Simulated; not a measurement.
# SiSF (doublet): one geometry, many settings at a displaced geometry (v1), part 2 of 2

Gaussian basis; the settings change from run to run.

### Step 9. CCSD(T) on UHF/6-31G

The input, in.yaml:

```yaml
crystal:
  periodic: [false, false, false]
  atoms:
    - {symbol: F, position_ang: [-0.016387, 0.413988, 1.766419]}
    - {symbol: S, position_ang: [-0.017220, 0.141997, -1.396274]}
    - {symbol: Si, position_ang: [0.030744, -0.442159, 0.399224]}
basis:
  gaussian: {orbitals: 6-31G, point_charges: [{charge: -0.50, position_ang: [4.199, 0.337, -0.045]}]}
magnetization: {spin_polarized: true, initial_magnetization: 1}
correlation: {method: ccsd_t, electrons: outside_noble_gas}
output: {forces: true}
```

Started as:

```bash
dft run in.yaml --threads 1 --pin off --events-out ev --progress --plain --max-ram 2393MiB
```

The program printed:

```text
Functional definition: HF
  name "HF"
  cite "Fock, Z. Phys. 61, 126 (1930) doi:10.1007/BF01340294"
  parent pbe
  exchange = exact_x
  correlation = 0
355 factors; integrals over basis functions are off by at most 1.2e-4 eV
mean field evaluation 1: about -21380.1401 eV, gradient 1.9e1 eV
mean field evaluation 2: about -21380.2543 eV, gradient 1.9e1 eV
mean field evaluation 4: about -21382.3384 eV, gradient 1.4e0 eV
mean field evaluation 8: about -21382.3927 eV, gradient 2.6e-1 eV
mean field evaluation 16: about -21382.3976 eV, gradient 3.1e-6 eV
mean field evaluation 32: about -21382.3966 eV, gradient 2.4e-1 eV
mean field evaluation 64: about -21380.7075 eV, gradient 2.1e0 eV
mean field evaluation 96: about -21379.7424 eV, gradient 1.1e0 eV
mean field evaluation 128: about -21377.2965 eV, gradient 1.3e-1 eV
mean field evaluation 160: about -21380.2715 eV, gradient 1.1e0 eV
mean field -21382.39764382 eV, -785.7886199007 hartree, gradient 3.1e-6 eV, S^2 0.771891; 4 other end points of the search recorded, 0 dependent functions left out
determinant -21382.39764382 eV, -785.7886199007 hartree, with singles and doubles -21388.58287329 eV, -786.0159228913 hartree
determinant -21380.30681205 eV, -785.7117832505 hartree, with singles and doubles -21386.08110008 eV, -785.9239844215 hartree
determinant -21379.83944241 eV, -785.6946077329 hartree, with singles and doubles -21385.31591522 eV, -785.8958643965 hartree
11 core orbitals not correlated: weight in the atoms' cores, before any rotation towards them, 1.000 or more for the frozen orbitals, at most 0.000 for the correlated occupied ones
reference -21382.39764382 eV, -785.7886199007 hartree; 9, 8 occupied and 15, 16 virtual orbitals, 355 factors
second order -5.97389824 eV of doubles, -0.00000000 eV of singles
cycle   1  -6.18638209 eV  change   -1.2e-3 eV  update   2.3e-3
cycle   2  -6.18686789 eV  change   -4.9e-4 eV  update   1.7e-3
cycle   3  -6.18720934 eV  change   -3.4e-4 eV  update   1.0e-3
cycle   4  -6.18717266 eV  change    3.7e-5 eV  update   3.2e-4
cycle   5  -6.18759739 eV  change   -4.2e-4 eV  update   1.3e-4
cycle   6  -6.18766427 eV  change   -6.7e-5 eV  update   6.9e-5
cycle   7  -6.18764910 eV  change    1.5e-5 eV  update   3.9e-5
cycle   8  -6.18760901 eV  change    4.0e-5 eV  update   1.3e-5
cycle   9  -6.18760767 eV  change    1.3e-6 eV  update   4.3e-6
cycle  10  -6.18761042 eV  change   -2.8e-6 eV  update   1.6e-6
cycle  11  -6.18761079 eV  change   -3.7e-7 eV  update   6.4e-7
perturbative correction -0.17676035 eV, -0.0064958230 hartree
the calculation of the forces begins
Total energy: -21388.76201496 eV, -786.0225062262 hartree
Atom 0 at    -0.016387     0.413988     1.766419 Å, force    -0.142044     1.868480     2.658999 eV/Å
Atom 1 at    -0.017220     0.141997    -1.396274 Å, force    -0.238319     1.944328    -5.515886 eV/Å
Atom 2 at     0.030744    -0.442159     0.399224 Å, force     0.458481    -3.779132     2.825902 eV/Å
Dipole moment:     0.111996    -0.264681     0.153567 e Å
```

Wall time 10 s (1 thread of AMD EPYC, shared host).

From the report: ⟨S²⟩ of the determinant 0.772 (pure doublet: 0.75); correlation -6.3644 eV; T1 0.024; largest double amplitude 0.08.

### Step 10. NEVPT4(SD)(1,7)/6-31G

The input, in.yaml:

```yaml
crystal:
  periodic: [false, false, false]
  atoms:
    - {symbol: F, position_ang: [-0.016387, 0.413988, 1.766419]}
    - {symbol: S, position_ang: [-0.017220, 0.141997, -1.396274]}
    - {symbol: Si, position_ang: [0.030744, -0.442159, 0.399224]}
basis:
  gaussian: {orbitals: 6-31G}
magnetization: {spin_polarized: false, initial_magnetization: 1}
correlation: {method: fic_nevpt4_sd, electrons: valence, active_space: {window: {electrons: 1, orbitals: 7}}}
```

The command is unchanged.

The program printed:

```text
Functional definition: HF
  name "HF"
  cite "Fock, Z. Phys. 61, 126 (1930) doi:10.1007/BF01340294"
  parent pbe
  exchange = exact_x
  correlation = 0
355 factors; integrals over basis functions are off by at most 1.2e-4 eV
mean field evaluation 1: about -21380.0151 eV, gradient 2.6e1 eV
mean field evaluation 2: about -21380.1272 eV, gradient 2.6e1 eV
mean field evaluation 4: about -21382.1228 eV, gradient 1.7e0 eV
mean field evaluation 8: about -21382.1682 eV, gradient 5.2e-1 eV
mean field evaluation 16: about -21382.1766 eV, gradient 1.9e-6 eV
mean field evaluation 32: about -21382.1724 eV, gradient 5.6e-1 eV
mean field -21382.17663353 eV, -785.7804979224 hartree, gradient 1.9e-6 eV, S^2 0.750000; 1 other end points of the search recorded, 0 dependent functions left out
reference -21382.17663353 eV, -785.7804979224 hartree; 20, 19 occupied and 15, 16 virtual orbitals, 355 factors
state -21382.17663353 eV, -785.7804979224 hartree
state -21382.17663353 eV, -785.7804979224 hartree; corrected -21388.42067363 eV, -786.0099621638 hartree
WARN: 6 active orbitals are nearly empty or full. The corrections depend on them more than the energy does, and are more stable in an active space without them
Total energy: -21388.42067363 eV, -786.0099621638 hartree
```

Run time: 5.5 s. Hardware: 1 thread of AMD EPYC, shared host.

From the report: 5 determinants; active occupations 1.00, 0.00, 0.00, 0.00, 0.00, 0.00, 0.00. The report marks this result as in doubt.

### Step 11. The runs in one table

Where basis and cores are those of an earlier UCCSDT(Q)/cc-pVDZ run (-21397.7237 eV), and the state is the same kind, the miss against it is given. † marks a result that the program doubts.

| level | correlated | functions | energy (eV) | from UCCSDT(Q) (meV) | time |
| --- | --- | --- | --- | --- | --- |
| MP2 on UHF/cc-pVDZ (relativity set) | all | 50 | -21440.3576 |  | 2.1 s |
| BCCD(T) on UHF/STO-3G | valence | 23 | -21139.7157 |  | 4.1 s |
| CCSDT on ROHF/6-31G | valence | 35 | -21388.6706 |  | 18 s |
| CISD/cc-pVDZ | outside noble gas | 50 | -21396.1526 | 1571.2 | 27 s |
| BCCD(T) on ROHF/6-31G | all | 35 | -21388.8625 |  | 40 s |
| HF/STO-3G |  | 23 | -21136.7227 |  | 1.8 s |
| HF/cc-pVDZ |  | 50 | -21386.2931 | 11430.7 | 2.1 s |
| CCSD(T) on UHF/6-31G (beside a point charge) | outside noble gas | 35 | -21388.7620 |  | 10 s |
| NEVPT4(SD)(1,7)/6-31G † | valence | 35 | -21388.4207 |  | 5.5 s |

### Step 12. What came out

The summary covers parts 1 to 2.

```
quantity                        value
    runs                            9
quickest             HF/STO-3G, 1.8 s
 slowest  BCCD(T) on ROHF/6-31G, 40 s
```

Total energies in different bases, with other cores or another treatment of relativity can't be set against each other. BCCD(T) on ROHF/6-31G took 22 times as long as HF/STO-3G; the jobs differ in more than the method. Hartree-Fock, CASSCF and CASCI lack dynamic correlation by design.
